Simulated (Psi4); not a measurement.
# HF/3-21G run of C3H6S (propylene sulfide), part 2 of 2

Psi4 1.11. The steps go on from the part before.

## 3. The distorted shape, same level

The input, calc.py:

```python
import psi4

psi4.set_memory(2200000000)
psi4.set_num_threads(1)
psi4.set_output_file('psi4.out', False)

molecule = psi4.geometry("""
C
C 1 1.499546
C 2 1.47785 1 120.31696
S 3 1.804201 2 66.15199 1 110.0621
H 1 1.091535 2 111.18224 3 -155.52241
H 1 1.091598 5 108.14644 2 -121.58094
H 1 1.4234 5 108.00359 6 -117.39214
H 2 1.086585 3 115.47438 4 -104.44193
H 3 1.085265 2 117.39978 8 148.38839
H 3 1.084353 9 114.94147 2 146.99818
symmetry c1
no_reorient
no_com
""")

psi4.set_options({
    'reference': 'rhf',
    'puream': True,
    'e_convergence': 1e-09,
    'd_convergence': 1e-08,
    'scf_type': 'pk',
})

E = psi4.gradient('scf/3-21G')
print('gradient / Eh bohr^-1')
print(E.np.round(6))
```

Launch:

```
$ python calc.py
```

psi4.out:

```text
Psi4 1.11 release

gradient() will perform analytic gradient computation.

   => Loading Basis Set <=

    Name: 3-21G
    Role: ORBITAL
    Keyword: BASIS

         ---------------------------------------------------------
                                   SCF
                              RHF Reference
                        1 Threads,   2098 MiB Core
         ---------------------------------------------------------

  ==> Geometry <==

    Molecular point group: c1
    Full point group: C1

    Geometry (in Angstrom), charge = 0, multiplicity = 1:

       Center              X                  Y                   Z               Mass
    ------------   -----------------  -----------------  -----------------  -----------------
         C           -0.650485757366     0.399953931925    -1.704302402917    12.000000000000
         C           -0.650485757366     0.399953931925    -0.204756402917    12.000000000000
         C           -0.650485757366    -0.875794418415     0.541237410129    12.000000000000
         S            0.899545254766     0.039650798005     0.661674802839    31.972071174400
         H           -0.228778903641     1.326265118280    -2.098712813252     1.007825032230
         H           -0.058903838005    -0.433351564157    -2.087993654432     1.007825032230
         H           -1.980683577450     0.277785087398    -2.195948711630     1.007825032230
         H           -1.206155817142     1.211448780126     0.257167679847     1.007825032230
         H           -0.601865912082    -1.792677283621    -0.037348834402     1.007825032230
         H           -1.224966327628    -0.943777155348     1.458391623160     1.007825032230

  Running in c1 symmetry.

  Rotational constants: A =      0.39354  B =      0.16112  C =      0.13119 [cm^-1]
  Rotational constants: A =  11798.09631  B =   4830.13572  C =   3932.91913 [MHz]
  Nuclear repulsion =  159.838448329719853

  Charge       = 0
  Multiplicity = 1
  Electrons    = 40
  Nalpha       = 20
  Nbeta        = 20

  ==> Algorithm <==

  SCF Algorithm Type is PK.
  DIIS enabled.
  MOM disabled.
  Fractional occupation disabled.
  Guess Type is SAD.
  Energy threshold   = 1.00e-09
  Density threshold  = 1.00e-08
  Integral threshold = 1.00e-12

  ==> Primary Basis <==

  Basis Set: 3-21G
    Blend: 3-21G
    Number of shells: 34
    Number of basis functions: 52
    Number of Cartesian functions: 52
    Spherical Harmonics?: true
    Max angular momentum: 1

  ==> Integral Setup <==

  Using in-core PK algorithm.
   Calculation information:
      Number of atoms:                  10
      Number of AO shells:              34
      Number of primitives:             60
      Number of atomic orbitals:        52
      Number of basis functions:        52

      Integral cutoff                 1.00e-12
      Number of threads:                 1

  Performing in-core PK
  Using 1900262 doubles for integral storage.
  We computed 163615 shell quartets total.
  Whereas there are 177310 unique shell quartets.

  ==> DiskJK: Disk-Based J/K Matrices <==

    J tasked:                  Yes
    K tasked:                  Yes
    wK tasked:                  No
    Memory [MiB]:             1573
    Schwarz Cutoff:          1E-12

  Minimum eigenvalue in the overlap matrix is 1.4961062866E-02.
  Reciprocal condition number of the overlap matrix is 3.2183496497E-03.
    Using symmetric orthogonalization.

  ==> Pre-Iterations <==

  SCF Guess: Superposition of Atomic Densities via on-the-fly atomic UHF (no occupation information).

   -------------------------
    Irrep   Nso     Nmo
   -------------------------
     A         52      52
   -------------------------
    Total      52      52
   -------------------------

  ==> Iterations <==

                        Total Energy        Delta E     RMS |[F,P]|

   @RHF iter SAD:  -511.43895408928711   -5.11439e+02   0.00000e+00
   @RHF iter   1:  -511.88833578557490   -4.49382e-01   4.56542e-03 ADIIS/DIIS
   @RHF iter   2:  -511.92909140168081   -4.07556e-02   1.56661e-03 ADIIS/DIIS
   @RHF iter   3:  -511.93281044143617   -3.71904e-03   3.94505e-04 ADIIS/DIIS
   @RHF iter   4:  -511.93321105582299   -4.00614e-04   8.72724e-05 DIIS
   @RHF iter   5:  -511.93322797773396   -1.69219e-05   2.64816e-05 DIIS
   @RHF iter   6:  -511.93322971166106   -1.73393e-06   6.31372e-06 DIIS
   @RHF iter   7:  -511.93322984641759   -1.34757e-07   2.42296e-06 DIIS
   @RHF iter   8:  -511.93322987409999   -2.76824e-08   7.96329e-07 DIIS
   @RHF iter   9:  -511.93322987726555   -3.16555e-09   2.26661e-07 DIIS
   @RHF iter  10:  -511.93322987747189   -2.06342e-10   8.28186e-08 DIIS
   @RHF iter  11:  -511.93322987750378   -3.18892e-11   1.60706e-08 DIIS
   @RHF iter  12:  -511.93322987750457   -7.95808e-13   4.23321e-09 DIIS
  Energy and wave function converged.

  ==> Post-Iterations <==

    Orbital Energies [Eh]
    ---------------------

    Doubly Occupied:

       1A    -91.298899     2A    -11.233411     3A    -11.222693
       4A    -11.210265     5A     -8.899359     6A     -6.574713
       7A     -6.571274     8A     -6.568661     9A     -1.182687
      10A     -0.974763    11A     -0.841851    12A     -0.796770
      13A     -0.676624    14A     -0.613647    15A     -0.555631
      16A     -0.529547    17A     -0.518626    18A     -0.432574
      19A     -0.404306    20A     -0.349132

    Virtual:

      21A      0.162300    22A      0.221771    23A      0.234306
      24A      0.276663    25A      0.293812    26A      0.328560
      27A      0.333772    28A      0.352865    29A      0.425218
      30A      0.472039    31A      0.669915    32A      0.730639
      33A      0.749811    34A      0.767746    35A      0.876243
      36A      0.932491    37A      0.971569    38A      0.984227
      39A      1.075573    40A      1.094290    41A      1.138196
      42A      1.173619    43A      1.251955    44A      1.275480
      45A      1.300869    46A      1.345813    47A      1.353795
      48A      1.383595    49A      1.453654    50A      1.899822
      51A      2.023780    52A      2.266189

    Final Occupation by Irrep:
              A
    DOCC [    20 ]
    NA   [    20 ]
    NB   [    20 ]

  @RHF Final Energy:  -511.93322987750457

   => Energetics <=

    Nuclear Repulsion Energy =            159.8384483297198528
    One-Electron Energy =               -1020.6324859016590381
    Two-Electron Energy =                 348.8608076944345839
    Total Energy =                       -511.9332298775045729

Computation Completed

Properties will be evaluated at   0.000000,   0.000000,   0.000000 [a0]

Properties computed using the SCF density matrix

 Multipole Moments:

 ------------------------------------------------------------------------------------
     Multipole            Electronic (a.u.)      Nuclear  (a.u.)        Total (a.u.)
 ------------------------------------------------------------------------------------

 L = 1.  Multiply by 2.5417464519 to convert [e a0] to [Debye]
 Dipole X            :          4.1858951           -4.9461199           -0.7602248
 Dipole Y            :          0.2100249           -0.3311057           -0.1210807
 Dipole Z            :          4.0977463           -4.3928125           -0.2950661
 Magnitude           :                                                    0.8244187

 ------------------------------------------------------------------------------------

	total time  =          0 seconds =       0.00 minutes

         ------------------------------------------------------------
                                   SCF GRAD
         ------------------------------------------------------------

  ==> Geometry <==

    Molecular point group: c1
    Full point group: C1

    Geometry (in Angstrom), charge = 0, multiplicity = 1:

       Center              X                  Y                   Z               Mass
    ------------   -----------------  -----------------  -----------------  -----------------
         C           -0.650485757366     0.399953931925    -1.704302402917    12.000000000000
         C           -0.650485757366     0.399953931925    -0.204756402917    12.000000000000
         C           -0.650485757366    -0.875794418415     0.541237410129    12.000000000000
         S            0.899545254766     0.039650798005     0.661674802839    31.972071174400
         H           -0.228778903641     1.326265118280    -2.098712813252     1.007825032230
         H           -0.058903838005    -0.433351564157    -2.087993654432     1.007825032230
         H           -1.980683577450     0.277785087398    -2.195948711630     1.007825032230
         H           -1.206155817142     1.211448780126     0.257167679847     1.007825032230
         H           -0.601865912082    -1.792677283621    -0.037348834402     1.007825032230
         H           -1.224966327628    -0.943777155348     1.458391623160     1.007825032230

  Nuclear repulsion =  159.838448329719853

  ==> Basis Set <==

  Basis Set: 3-21G
    Blend: 3-21G
    Number of shells: 34
    Number of basis functions: 52
    Number of Cartesian functions: 52
    Spherical Harmonics?: true
    Max angular momentum: 1

  ==> DirectJKGrad: Integral-Direct SCF Gradients <==

    Gradient:                    1
    J tasked:                  Yes
    K tasked:                  Yes
    wK tasked:                  No
    Integrals threads:           1
    Schwarz Cutoff:          1E-12

  -Total Gradient:
     Atom            X                  Y                   Z
    ------   -----------------  -----------------  -----------------
       1        0.065277179332     0.008683200491     0.032883336323
       2        0.042048726620    -0.018273994226     0.007918286089
       3        0.035542363840     0.029065454297     0.000247137581
       4       -0.062047037426    -0.011096840686    -0.016872606238
       5        0.009066186466     0.005620694913    -0.000663279786
       6        0.009603088477    -0.004143402363     0.000840972477
       7       -0.090666582689    -0.008275696626    -0.033153019408
       8       -0.004683650958     0.008054421833     0.005437760730
       9        0.000801348309    -0.008374873555    -0.005316347218
      10       -0.004941621972    -0.001258964077     0.008677759444

	total time  =          1 seconds =       0.02 minutes
```

On the terminal:

```text
gradient / Eh bohr^-1
[[ 0.065277  0.008683  0.032883]
 [ 0.042049 -0.018274  0.007918]
 [ 0.035542  0.029065  0.000247]
 [-0.062047 -0.011097 -0.016873]
 [ 0.009066  0.005621 -0.000663]
 [ 0.009603 -0.004143  0.000841]
 [-0.090667 -0.008276 -0.033153]
 [-0.004684  0.008054  0.005438]
 [ 0.000801 -0.008375 -0.005316]
 [-0.004942 -0.001259  0.008678]]
```

It took 1.5 s on 1 thread of AMD EPYC 9R45 (Zen 5), shared host; peak memory 0.19 GiB.

## 4. Results

What follows sums up all 2 parts.

At HF/3-21G:

| quantity | value |
| --- | --- |
| first shape: total energy | -511.97473 Eh |
| first shape: dipole moment | 2.47 D |
| first shape: HOMO energy | -9.42 eV |
| first shape: LUMO energy | 4.72 eV |
| first shape: HOMO–LUMO gap | 14.14 eV |
| first shape: largest force on an atom | 3.327 eV/Å |
| distorted shape: total energy | -511.93323 Eh |
| distorted shape: dipole moment | 2.10 D |
| distorted shape: HOMO energy | -9.50 eV |
| distorted shape: LUMO energy | 4.42 eV |
| distorted shape: HOMO–LUMO gap | 13.92 eV |
| distorted shape: largest force on an atom | 4.982 eV/Å |
| energy change with the C1–H7 bond stretched from 1.095 to 1.423 Å | 1.129 eV |

**Reading.** With the C1–H7 bond stretched from 1.095 to 1.423 Å the energy rises by 1.13 eV (26 kcal/mol). The first shape isn't relaxed at this level, so the change isn't measured from a minimum. The largest force (first shape) is 3.33 eV/Å: the shape isn't a stationary point for this species at this level. Experiment gives 1.95 D for the dipole moment (NIST CCCBDB), so the computed value is 0.52 D (27 %) too high.
